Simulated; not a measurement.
Results of r²SCAN-D4 (PAW) for rock-salt TiN.

Numerical settings: plane-wave cutoff 560 eV, 22×22×22 k mesh, Fermi–Dirac smearing 0.05 eV, no spin polarisation, scalar-relativistic PAW data made under PBE.

Pressure at four volumes; x = ln(V/9.393 Å³). One pressure is withheld.

```tsv
V (Å³/atom)	x	P (GPa)
8.829	-0.0619	?
9.017	-0.0409	13.32
9.393	0.0000	0.02
9.957	0.0583	-15.41
```

Pass a parabola P(x) through the three rows shown, estimate the bulk modulus and its pressure derivative near zero pressure, and predict the withheld pressure.

Slopes between the rows: (0.02 − (13.32))/(0.0000 − (-0.0409)) = -325.18 and (-15.41 − (0.02))/(0.0583 − (0.0000)) = -264.67 GPa. Their difference over the span 0.0992 is c = 60.51/0.0992 = 610.0 GPa, so P(x) = 13.32 + (-325.18)(x − (-0.0409)) + 610.0 (x − (-0.0409))(x − (0.0000)). At the middle row B = −dP/dx = −[-325.18 + 610.0 × 0.0409] = 300.2 GPa, and B′ = dB/dP = 2c/B = 4.1. At x = -0.0619 the parabola gives 20.94 GPa; the run gives 21.07 GPa. The Birch–Murnaghan fit to the energies at all volumes has B0 = 299 GPa and B′ = 4.2.

Measured, for comparison: bulk modulus 288 GPa (temperature not stated, no zero-point or thermal correction; as tabulated in Krasnenko and Brik (2013), arXiv:1306.3139). Computed (rounded) less measured: bulk modulus +4 %. A static lattice is as a rule a little smaller and stiffer than an uncorrected measurement, which narrows the difference in the bulk modulus and would widen misses of the other sign.

The program is a code for electronic structure.
